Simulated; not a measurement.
# BH3S (triplet): PBE0, B3LYP, r2SCANh over a scan of the distance B1–H4 along a hydrogen transfer, cc-pVDZ, part 2 of 3

Gaussian basis; cc-pVDZ, all electrons in the functionals. Earlier steps stand in the parts before.

## 10. PBE0, 1.870 Å

Input file in.yaml:

```yaml
crystal:
  periodic: [false, false, false]
  atoms:
    - {symbol: B, position_ang: [-2.285263, 0.000000, 0.000000]}
    - {symbol: H, position_ang: [-2.881996, 1.033571, 0.000000]}
    - {symbol: H, position_ang: [-2.881996, -1.033571, 0.000000]}
    - {symbol: H, position_ang: [-0.415263, 0.000000, 0.000000]}
    - {symbol: S, position_ang: [0.964737, 0.000000, 0.000000]}
basis:
  gaussian: {orbitals: cc-pVDZ}
magnetization: {spin_polarized: true, initial_magnetization: 2}
hamiltonian: {xc: {name: PBE0}}
output: {orbitals: {seedname: orbitals}}
```

On the command line:

```sh
$ dft run in.yaml --threads 1 --pin off --events-out ev --progress --plain --max-ram 2393MiB
```

The program printed, shortened:

```text
Functional definition: PBE0
  name "PBE0"
  cite "Adamo & Barone, J. Chem. Phys. 110, 6158 (1999) doi:10.1063/1.478522"
  cite "Perdew, Burke & Ernzerhof, Phys. Rev. Lett. 77, 3865 (1996) doi:10.1103/PhysRevLett.77.3865"
  parent pbe
[...]
457 factors; integrals over basis functions are off by at most 1.8e-3 eV
[...]
mean field -11551.02834678 eV, -424.4924621758 hartree, gradient 5.5e-6 eV, S^2 2.006998; 3 other end points of the search recorded, 0 dependent functions left out
reference -11551.02836981 eV, -424.4924630223 hartree; 13, 11 occupied and 34, 36 virtual orbitals, 457 factors
Total energy: -11551.02836981 eV, -424.4924630223 hartree
```

It took 3.2 s on 1 thread of Arm Neoverse V1, shared host.

From the report: ⟨S²⟩ of the determinant 2.007 (pure triplet: 2.00).

From 1.194 Å: +0.760 eV.

## 11. B3LYP, 1.110 Å

Input file in.yaml:

```yaml
crystal:
  periodic: [false, false, false]
  atoms:
    - {symbol: B, position_ang: [-2.268574, 0.000000, 0.000000]}
    - {symbol: H, position_ang: [-2.865307, 1.033571, 0.000000]}
    - {symbol: H, position_ang: [-2.865307, -1.033571, 0.000000]}
    - {symbol: H, position_ang: [-1.158574, 0.000000, 0.000000]}
    - {symbol: S, position_ang: [0.981426, 0.000000, 0.000000]}
basis:
  gaussian: {orbitals: cc-pVDZ}
magnetization: {spin_polarized: true, initial_magnetization: 2}
hamiltonian: {xc: {name: B3LYP}}
```

Launched as before.

The program printed, shortened:

```text
Functional definition: B3LYP
  name "B3LYP"
  cite "Stephens, Devlin, Chabalowski & Frisch, J. Phys. Chem. 98, 11623 (1994) doi:10.1021/j100096a001"
  cite "Becke, Phys. Rev. A 38, 3098 (1988) doi:10.1103/PhysRevA.38.3098"
  cite "Lee, Yang & Parr, Phys. Rev. B 37, 785 (1988) doi:10.1103/PhysRevB.37.785"
  cite "Vosko, Wilk & Nusair, Can. J. Phys. 58, 1200 (1980) doi:10.1139/p80-159"
[...]
451 factors; integrals over basis functions are off by at most 1.3e-3 eV
[...]
mean field -11557.40063659 eV, -424.7266395070 hartree, gradient 7.3e-6 eV, S^2 2.002891; 2 other end points of the search recorded, 0 dependent functions left out
reference -11557.40085355 eV, -424.7266474803 hartree; 13, 11 occupied and 34, 36 virtual orbitals, 451 factors
Total energy: -11557.40085355 eV, -424.7266474803 hartree
```

It took 3.6 s on 1 thread of Arm Neoverse V1, shared host.

From the report: ⟨S²⟩ of the determinant 2.003 (pure triplet: 2.00).

## 12. B3LYP, 1.194 Å

Input file in.yaml:

```yaml
crystal:
  periodic: [false, false, false]
  atoms:
    - {symbol: B, position_ang: [-2.270406, 0.000000, 0.000000]}
    - {symbol: H, position_ang: [-2.867140, 1.033571, 0.000000]}
    - {symbol: H, position_ang: [-2.867140, -1.033571, 0.000000]}
    - {symbol: H, position_ang: [-1.076941, 0.000000, 0.000000]}
    - {symbol: S, position_ang: [0.979594, 0.000000, 0.000000]}
basis:
  gaussian: {orbitals: cc-pVDZ}
magnetization: {spin_polarized: true, initial_magnetization: 2}
hamiltonian: {xc: {name: B3LYP}}
```

Same command.

The program printed, shortened:

```text
Functional definition: B3LYP
  name "B3LYP"
  cite "Stephens, Devlin, Chabalowski & Frisch, J. Phys. Chem. 98, 11623 (1994) doi:10.1021/j100096a001"
  cite "Becke, Phys. Rev. A 38, 3098 (1988) doi:10.1103/PhysRevA.38.3098"
  cite "Lee, Yang & Parr, Phys. Rev. B 37, 785 (1988) doi:10.1103/PhysRevB.37.785"
  cite "Vosko, Wilk & Nusair, Can. J. Phys. 58, 1200 (1980) doi:10.1139/p80-159"
[...]
451 factors; integrals over basis functions are off by at most 1.4e-3 eV
[...]
mean field -11557.52449185 eV, -424.7311911041 hartree, gradient 4.1e-6 eV, S^2 2.003237; 2 other end points of the search recorded, 0 dependent functions left out
reference -11557.52470804 eV, -424.7311990489 hartree; 13, 11 occupied and 34, 36 virtual orbitals, 451 factors
Total energy: -11557.52470804 eV, -424.7311990489 hartree
```

It took 3.2 s on 1 thread of Arm Neoverse V1, shared host.

From the report: ⟨S²⟩ of the determinant 2.003 (pure triplet: 2.00).

## 13. B3LYP, 1.290 Å

Input file in.yaml:

```yaml
crystal:
  periodic: [false, false, false]
  atoms:
    - {symbol: B, position_ang: [-2.272526, 0.000000, 0.000000]}
    - {symbol: H, position_ang: [-2.869260, 1.033571, 0.000000]}
    - {symbol: H, position_ang: [-2.869260, -1.033571, 0.000000]}
    - {symbol: H, position_ang: [-0.982526, 0.000000, 0.000000]}
    - {symbol: S, position_ang: [0.977474, 0.000000, 0.000000]}
basis:
  gaussian: {orbitals: cc-pVDZ}
magnetization: {spin_polarized: true, initial_magnetization: 2}
hamiltonian: {xc: {name: B3LYP}}
```

Launched as before.

The program printed, shortened:

```text
Functional definition: B3LYP
  name "B3LYP"
  cite "Stephens, Devlin, Chabalowski & Frisch, J. Phys. Chem. 98, 11623 (1994) doi:10.1021/j100096a001"
  cite "Becke, Phys. Rev. A 38, 3098 (1988) doi:10.1103/PhysRevA.38.3098"
  cite "Lee, Yang & Parr, Phys. Rev. B 37, 785 (1988) doi:10.1103/PhysRevB.37.785"
  cite "Vosko, Wilk & Nusair, Can. J. Phys. 58, 1200 (1980) doi:10.1139/p80-159"
[...]
453 factors; integrals over basis functions are off by at most 1.3e-3 eV
[...]
mean field -11557.47002044 eV, -424.7291893166 hartree, gradient 3.0e-6 eV, S^2 2.003981; 2 other end points of the search recorded, 0 dependent functions left out
reference -11557.47023561 eV, -424.7291972238 hartree; 13, 11 occupied and 34, 36 virtual orbitals, 453 factors
Total energy: -11557.47023561 eV, -424.7291972238 hartree
```

It took 3.3 s on 1 thread of Arm Neoverse V1, shared host.

From the report: ⟨S²⟩ of the determinant 2.004 (pure triplet: 2.00).

From 1.194 Å: +0.054 eV.

## 14. B3LYP, 1.387 Å

Input file in.yaml:

```yaml
crystal:
  periodic: [false, false, false]
  atoms:
    - {symbol: B, position_ang: [-2.274656, 0.000000, 0.000000]}
    - {symbol: H, position_ang: [-2.871390, 1.033571, 0.000000]}
    - {symbol: H, position_ang: [-2.871390, -1.033571, 0.000000]}
    - {symbol: H, position_ang: [-0.887656, 0.000000, 0.000000]}
    - {symbol: S, position_ang: [0.975344, 0.000000, 0.000000]}
basis:
  gaussian: {orbitals: cc-pVDZ}
magnetization: {spin_polarized: true, initial_magnetization: 2}
hamiltonian: {xc: {name: B3LYP}}
```

The command is unchanged.

The program printed, shortened:

```text
Functional definition: B3LYP
  name "B3LYP"
  cite "Stephens, Devlin, Chabalowski & Frisch, J. Phys. Chem. 98, 11623 (1994) doi:10.1021/j100096a001"
  cite "Becke, Phys. Rev. A 38, 3098 (1988) doi:10.1103/PhysRevA.38.3098"
  cite "Lee, Yang & Parr, Phys. Rev. B 37, 785 (1988) doi:10.1103/PhysRevB.37.785"
  cite "Vosko, Wilk & Nusair, Can. J. Phys. 58, 1200 (1980) doi:10.1139/p80-159"
[...]
454 factors; integrals over basis functions are off by at most 1.3e-3 eV
[...]
mean field -11557.30206284 eV, -424.7230169887 hartree, gradient 3.2e-6 eV, S^2 2.005326; 2 other end points of the search recorded, 0 dependent functions left out
reference -11557.30227707 eV, -424.7230248613 hartree; 13, 11 occupied and 34, 36 virtual orbitals, 454 factors
Total energy: -11557.30227707 eV, -424.7230248613 hartree
```

Run time: 3 s. Hardware: 1 thread of Arm Neoverse V1, shared host.

From the report: ⟨S²⟩ of the determinant 2.005 (pure triplet: 2.00).

From 1.194 Å: +0.222 eV.

## 15. B3LYP, 1.483 Å

Input file in.yaml:

```yaml
crystal:
  periodic: [false, false, false]
  atoms:
    - {symbol: B, position_ang: [-2.276765, 0.000000, 0.000000]}
    - {symbol: H, position_ang: [-2.873498, 1.033571, 0.000000]}
    - {symbol: H, position_ang: [-2.873498, -1.033571, 0.000000]}
    - {symbol: H, position_ang: [-0.793765, 0.000000, 0.000000]}
    - {symbol: S, position_ang: [0.973235, 0.000000, 0.000000]}
basis:
  gaussian: {orbitals: cc-pVDZ}
magnetization: {spin_polarized: true, initial_magnetization: 2}
hamiltonian: {xc: {name: B3LYP}}
```

Launched as before.

The program printed, shortened:

```text
Functional definition: B3LYP
  name "B3LYP"
  cite "Stephens, Devlin, Chabalowski & Frisch, J. Phys. Chem. 98, 11623 (1994) doi:10.1021/j100096a001"
  cite "Becke, Phys. Rev. A 38, 3098 (1988) doi:10.1103/PhysRevA.38.3098"
  cite "Lee, Yang & Parr, Phys. Rev. B 37, 785 (1988) doi:10.1103/PhysRevB.37.785"
  cite "Vosko, Wilk & Nusair, Can. J. Phys. 58, 1200 (1980) doi:10.1139/p80-159"
[...]
455 factors; integrals over basis functions are off by at most 1.1e-3 eV
[...]
mean field -11557.10340591 eV, -424.7157164810 hartree, gradient 3.8e-6 eV, S^2 2.007260; 2 other end points of the search recorded, 0 dependent functions left out
reference -11557.10361959 eV, -424.7157243339 hartree; 13, 11 occupied and 34, 36 virtual orbitals, 455 factors
Total energy: -11557.10361959 eV, -424.7157243339 hartree
```

Run time: 3 s. Hardware: 1 thread of Arm Neoverse V1, shared host.

From the report: ⟨S²⟩ of the determinant 2.007 (pure triplet: 2.00).

From 1.194 Å: +0.421 eV.

## 16. B3LYP, 1.580 Å

Input file in.yaml:

```yaml
crystal:
  periodic: [false, false, false]
  atoms:
    - {symbol: B, position_ang: [-2.278895, 0.000000, 0.000000]}
    - {symbol: H, position_ang: [-2.875628, 1.033571, 0.000000]}
    - {symbol: H, position_ang: [-2.875628, -1.033571, 0.000000]}
    - {symbol: H, position_ang: [-0.698895, 0.000000, 0.000000]}
    - {symbol: S, position_ang: [0.971105, 0.000000, 0.000000]}
basis:
  gaussian: {orbitals: cc-pVDZ}
magnetization: {spin_polarized: true, initial_magnetization: 2}
hamiltonian: {xc: {name: B3LYP}}
```

Same command.

The program printed, shortened:

```text
Functional definition: B3LYP
  name "B3LYP"
  cite "Stephens, Devlin, Chabalowski & Frisch, J. Phys. Chem. 98, 11623 (1994) doi:10.1021/j100096a001"
  cite "Becke, Phys. Rev. A 38, 3098 (1988) doi:10.1103/PhysRevA.38.3098"
  cite "Lee, Yang & Parr, Phys. Rev. B 37, 785 (1988) doi:10.1103/PhysRevB.37.785"
  cite "Vosko, Wilk & Nusair, Can. J. Phys. 58, 1200 (1980) doi:10.1139/p80-159"
[...]
456 factors; integrals over basis functions are off by at most 1.2e-3 eV
[...]
mean field -11556.93111903 eV, -424.7093850550 hartree, gradient 6.3e-6 eV, S^2 2.008994; 2 other end points of the search recorded, 0 dependent functions left out
reference -11556.93133280 eV, -424.7093929108 hartree; 13, 11 occupied and 34, 36 virtual orbitals, 456 factors
Total energy: -11556.93133280 eV, -424.7093929108 hartree
```

It took 3.1 s on 1 thread of Arm Neoverse V1, shared host.

From the report: ⟨S²⟩ of the determinant 2.009 (pure triplet: 2.00).

From 1.194 Å: +0.593 eV.

## 17. B3LYP, 1.677 Å

Input file in.yaml:

```yaml
crystal:
  periodic: [false, false, false]
  atoms:
    - {symbol: B, position_ang: [-2.281025, 0.000000, 0.000000]}
    - {symbol: H, position_ang: [-2.877758, 1.033571, 0.000000]}
    - {symbol: H, position_ang: [-2.877758, -1.033571, 0.000000]}
    - {symbol: H, position_ang: [-0.604025, 0.000000, 0.000000]}
    - {symbol: S, position_ang: [0.968975, 0.000000, 0.000000]}
basis:
  gaussian: {orbitals: cc-pVDZ}
magnetization: {spin_polarized: true, initial_magnetization: 2}
hamiltonian: {xc: {name: B3LYP}}
```

Same command.

The program printed, shortened:

```text
Functional definition: B3LYP
  name "B3LYP"
  cite "Stephens, Devlin, Chabalowski & Frisch, J. Phys. Chem. 98, 11623 (1994) doi:10.1021/j100096a001"
  cite "Becke, Phys. Rev. A 38, 3098 (1988) doi:10.1103/PhysRevA.38.3098"
  cite "Lee, Yang & Parr, Phys. Rev. B 37, 785 (1988) doi:10.1103/PhysRevB.37.785"
  cite "Vosko, Wilk & Nusair, Can. J. Phys. 58, 1200 (1980) doi:10.1139/p80-159"
[...]
454 factors; integrals over basis functions are off by at most 1.6e-3 eV
[...]
mean field -11556.82134539 eV, -424.7053509483 hartree, gradient 1.0e-6 eV, S^2 2.009082; 1 other end points of the search recorded, 0 dependent functions left out
reference -11556.82155981 eV, -424.7053588280 hartree; 13, 11 occupied and 34, 36 virtual orbitals, 454 factors
Total energy: -11556.82155981 eV, -424.7053588280 hartree
```

It took 3.1 s on 1 thread of Arm Neoverse V1, shared host.

From the report: ⟨S²⟩ of the determinant 2.009 (pure triplet: 2.00).

From 1.194 Å: +0.703 eV.

## 18. B3LYP, 1.773 Å

Input file in.yaml:

```yaml
crystal:
  periodic: [false, false, false]
  atoms:
    - {symbol: B, position_ang: [-2.283133, 0.000000, 0.000000]}
    - {symbol: H, position_ang: [-2.879866, 1.033571, 0.000000]}
    - {symbol: H, position_ang: [-2.879866, -1.033571, 0.000000]}
    - {symbol: H, position_ang: [-0.510133, 0.000000, 0.000000]}
    - {symbol: S, position_ang: [0.966867, 0.000000, 0.000000]}
basis:
  gaussian: {orbitals: cc-pVDZ}
magnetization: {spin_polarized: true, initial_magnetization: 2}
hamiltonian: {xc: {name: B3LYP}}
```

Launched as before.

The program printed, shortened:

```text
Functional definition: B3LYP
  name "B3LYP"
  cite "Stephens, Devlin, Chabalowski & Frisch, J. Phys. Chem. 98, 11623 (1994) doi:10.1021/j100096a001"
  cite "Becke, Phys. Rev. A 38, 3098 (1988) doi:10.1103/PhysRevA.38.3098"
  cite "Lee, Yang & Parr, Phys. Rev. B 37, 785 (1988) doi:10.1103/PhysRevB.37.785"
  cite "Vosko, Wilk & Nusair, Can. J. Phys. 58, 1200 (1980) doi:10.1139/p80-159"
[...]
454 factors; integrals over basis functions are off by at most 1.8e-3 eV
[...]
mean field -11556.76266482 eV, -424.7031944770 hartree, gradient 2.4e-6 eV, S^2 2.007494; 3 other end points of the search recorded, 0 dependent functions left out
reference -11556.76288015 eV, -424.7032023901 hartree; 13, 11 occupied and 34, 36 virtual orbitals, 454 factors
Total energy: -11556.76288015 eV, -424.7032023901 hartree
```

It took 3.2 s on 1 thread of Arm Neoverse V1, shared host.

From the report: ⟨S²⟩ of the determinant 2.007 (pure triplet: 2.00).

From 1.194 Å: +0.762 eV.

## 19. B3LYP, 1.870 Å

Input file in.yaml:

```yaml
crystal:
  periodic: [false, false, false]
  atoms:
    - {symbol: B, position_ang: [-2.285263, 0.000000, 0.000000]}
    - {symbol: H, position_ang: [-2.881996, 1.033571, 0.000000]}
    - {symbol: H, position_ang: [-2.881996, -1.033571, 0.000000]}
    - {symbol: H, position_ang: [-0.415263, 0.000000, 0.000000]}
    - {symbol: S, position_ang: [0.964737, 0.000000, 0.000000]}
basis:
  gaussian: {orbitals: cc-pVDZ}
magnetization: {spin_polarized: true, initial_magnetization: 2}
hamiltonian: {xc: {name: B3LYP}}
```

Launched as before.

The program printed, shortened:

```text
Functional definition: B3LYP
  name "B3LYP"
  cite "Stephens, Devlin, Chabalowski & Frisch, J. Phys. Chem. 98, 11623 (1994) doi:10.1021/j100096a001"
  cite "Becke, Phys. Rev. A 38, 3098 (1988) doi:10.1103/PhysRevA.38.3098"
  cite "Lee, Yang & Parr, Phys. Rev. B 37, 785 (1988) doi:10.1103/PhysRevB.37.785"
  cite "Vosko, Wilk & Nusair, Can. J. Phys. 58, 1200 (1980) doi:10.1139/p80-159"
[...]
457 factors; integrals over basis functions are off by at most 1.8e-3 eV
[...]
mean field -11556.68771177 eV, -424.7004400031 hartree, gradient 3.8e-6 eV, S^2 2.005648; 3 other end points of the search recorded, 0 dependent functions left out
reference -11556.68792798 eV, -424.7004479490 hartree; 13, 11 occupied and 34, 36 virtual orbitals, 457 factors
Total energy: -11556.68792798 eV, -424.7004479490 hartree
```

It took 3.5 s on 1 thread of Arm Neoverse V1, shared host.

From the report: ⟨S²⟩ of the determinant 2.006 (pure triplet: 2.00).

From 1.194 Å: +0.837 eV.

(Part 2 of 3 ends here.)
